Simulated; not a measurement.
Species: PH$_{3}$, charge 0, singlet. PH3 (SMILES P).
B3LYP-D3(BJ)/def2-TZVP minimum from the program:
```
P
H 1 1.4188
H 1 1.4188 2 93.38
H 1 1.4188 2 93.38 3 93.59
```

Property: enthalpy of formation at 298 K (by atomisation, with harmonic B3LYP-D3(BJ) thermal terms and the atoms' measured values of the G2/97 table; no spin-orbit terms), in kcal/mol. Open shells are spin-unrestricted; no spin-orbit coupling. CBS(X,Y): correlation extrapolated as X^-3, Hartree-Fock from the larger set (Q,5: extrapolated as (X+1)exp(-9√X)). A bracket is a step between two methods taken in the basis named. The functionals are non-relativistic, so their misses hold any scalar relativity. Double hybrids freeze cores in their MP2 part. '+ core + X2C': CCSD(T) terms for core correlation (cc-pwCVTZ, 1s frozen past Ne) and scalar relativity (cc-pVTZ-DK). For partners of very few electrons the exact lower level stands in for a higher one.

Measured: 1.3 kcal/mol, 5.4 kJ/mol (G2/97 table in ASE (Curtiss et al.)).

Q: What does PBE/def2-TZVPD give here, and how do the other levels compare?

A: PBE gives 4.1 kcal/mol, 2.8 kcal/mol above it. Errors of the others: r2SCAN/def2-TZVPD 2.4; B3LYP/def2-TZVPD -2.4; wB97M-V/def2-TZVPD -3.1; B2PLYP/def2-TZVPD 3.8; CCSD(T)/CBS(cc-pV(Q+d)Z,cc-pV(5+d)Z) + core + X2C 0.4; CCSD(T)/CBS(cc-pV(Q+d)Z,cc-pV(5+d)Z) + [CCSDT(Q) - CCSD(T)]/cc-pV(Q+d)Z + [CCSDTQ - CCSDT(Q)]/cc-pV(D+d)Z + core + X2C 0.3 kcal/mol. Nearer than PBE: r2SCAN/def2-TZVPD, B3LYP/def2-TZVPD, CCSD(T)/CBS(cc-pV(Q+d)Z,cc-pV(5+d)Z) + core + X2C, CCSD(T)/CBS(cc-pV(Q+d)Z,cc-pV(5+d)Z) + [CCSDT(Q) - CCSD(T)]/cc-pV(Q+d)Z + [CCSDTQ - CCSDT(Q)]/cc-pV(D+d)Z + core + X2C.
